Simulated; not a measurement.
**BSiH₂ (quartet): trial inputs and their diagnosis at scale of all distances = 1.286**

3 inputs are run for BSiH₂ (quartet) as typed; the log has to tell whether the result can be used and what must change.

Method: the settings change from run to run; program: unnamed code, Gaussian basis.

16 further runs of the same task are left out: 12 that didn't finish, 4 set aside as unsound or not needed.

**1. The system**

The geometry derives from a PBE0/def2-TZVP stationary point (not a proven minimum). All distances are scaled together.

4 atoms, charge 0, spin multiplicity 4.

Atoms are counted from 1 here; the program's logs count them from 0.

No contacts short enough for the rule that draws bonds.

**2. Try 1**

in.yaml reads:

```yaml
crystal:
  periodic: [false, false, false]
  atoms:
    - {symbol: Si, position_ang: [0.000000, 0.000000, 0.581002]}
    - {symbol: B, position_ang: [0.000000, 0.000000, -1.824542]}
    - {symbol: H, position_ang: [0.000000, 1.559522, 1.690278]}
    - {symbol: H, position_ang: [0.000000, -1.559522, 1.690278]}
basis:
  gaussian: {orbitals: 6-31G}
magnetization: {spin_polarized: false, initial_magnetization: 3}
correlation: {method: sc_nevpt2, electrons: outside_noble_gas, active_space: {window: {electrons: 5, orbitals: 5}, places: [1, 2]}}
```

Launch:

```
> dft run in.yaml --threads 1 --pin off --events-out ev --progress --plain --max-ram 2393MiB
```

The log of the run:

```text
Error: invalid value for `correlation.active_space`: name one of window, places and ras
```

Wall time 0.03 s (1 thread of Arm Neoverse V2, shared host).

Diagnosis: The run was refused. The active space is defined twice. To mend it, keep one definition.

**3. Try 2**

in.yaml reads:

```yaml
crystal:
  periodic: [false, false, false]
  atoms:
    - {symbol: Si, position_ang: [0.000000, 0.000000, 0.581002]}
    - {symbol: B, position_ang: [0.000000, 0.000000, -1.824542]}
    - {symbol: H, position_ang: [0.000000, 1.559522, 1.690278]}
    - {symbol: H, position_ang: [0.000000, -1.559522, 1.690278]}
basis:
  gaussian: {orbitals: 6-31G, point_charges: [{charge: -1.00, position_ang: [2.514, 0.909, -0.550]}]}
magnetization: {spin_polarized: false, initial_magnetization: 3}
correlation: {method: fic_mrcisd_q, electrons: valence, active_space: {window: {electrons: 5, orbitals: 5}, states: [{multiplicity: 4, weights: [1, 1]}], root: 5}}
```

Same command.

The log of the run:

```text
Error: the active space averages no state 5, counted from zero
```

Wall time 0.03 s (1 thread of Arm Neoverse V2, shared host).

Diagnosis: The run was refused. The root asked for lies beyond the states averaged. To mend it, average more states or name a lower root.

**4. Try 3**

in.yaml reads:

```yaml
crystal:
  periodic: [false, false, false]
  atoms:
    - {symbol: Si, position_ang: [0.000000, 0.000000, 0.581002]}
    - {symbol: B, position_ang: [0.000000, 0.000000, -1.824542]}
    - {symbol: H, position_ang: [0.000000, 1.559522, 1.690278]}
    - {symbol: H, position_ang: [0.000000, -1.559522, 1.690278]}
basis:
  gaussian: {orbitals: 6-31G, fitting: {mean_field: def2-universal-jkfit}}
magnetization: {spin_polarized: false, initial_magnetization: 3}
correlation: {method: sc_nevpt2, electrons: outside_noble_gas, active_space: {window: {electrons: 3, orbitals: 1}}}
```

Same command.

The log of the run:

```text
Functional definition: HF
  name "HF"
  cite "Fock, Z. Phys. 61, 126 (1930) doi:10.1007/BF01340294"
  parent pbe
  exchange = exact_x
  correlation = 0
239 factors; integrals over basis functions are off by at most 1.3e-1 eV
mean field evaluation 1: about -8554.7912 eV, gradient 6.8e0 eV
mean field evaluation 2: about -8555.6943 eV, gradient 4.1e0 eV
mean field evaluation 4: about -8556.1588 eV, gradient 1.1e0 eV
mean field evaluation 8: about -8556.3289 eV, gradient 2.0e-1 eV
mean field evaluation 16: about -8554.5258 eV, gradient 7.0e-2 eV
mean field evaluation 32: about -8555.2148 eV, gradient 1.6e0 eV
mean field evaluation 64: about -8556.3253 eV, gradient 3.8e-1 eV
mean field -8556.33059972 eV, -314.4393498504 hartree, gradient 1.5e-6 eV, S^2 3.750000; 10 other end points of the search recorded, 0 dependent functions left out
reference -8556.33059972 eV, -314.4393498504 hartree; 12, 9 occupied and 14, 17 virtual orbitals, 239 factors
Error: 3 electrons in 1 orbitals form no window around the highest filled level of the reference
```

Wall time 0.24 s (1 thread of Arm Neoverse V2, shared host).

**Diagnosis.** The run stopped with an error. The active window can't be built from these electrons and orbitals. Cure: choose counts that fit the spin, the electrons and the basis.

**5. How the runs ended**

| try | level | ended | cause | time |
| --- | --- | --- | --- | --- |
| 1 | NEVPT2(5,5)/6-31G | refused | the active space is defined twice | 0.03 s |
| 2 | MRCISD+Q(5,5)/6-31G | refused | the root asked for lies beyond the states averaged | 0.03 s |
| 3 | NEVPT2(3,1)/6-31G | stopped by an error | the active window can't be built from these electrons and orbitals | 0.24 s |

2 refused, 1 stopped by an error.
